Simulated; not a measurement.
With DFT-r²SCAN+D4 with PAW potentials, Rb in the bcc (W type) structure (Im-3m) relaxes to a = 5.723 Å.

Electronic character: metallic (no gap).

Measured, for comparison: a (Å) 5.576 [static lattice; 0 K; as given in Gábor I. Csonka, John P. Perdew, Adrienn Ruzsinszky et al., Physical Review B (2009), arXiv:0903.4037] against 5.723. The calculation is for a static lattice.

Symmetry was held in the r²SCAN+D4 relaxation. The pairwise dispersion correction was not fitted to metals. Scalar-relativistic: spin–orbit coupling is off unless named, which matters more the heavier the elements.

Potentials: the later of the program's two PAW sets.
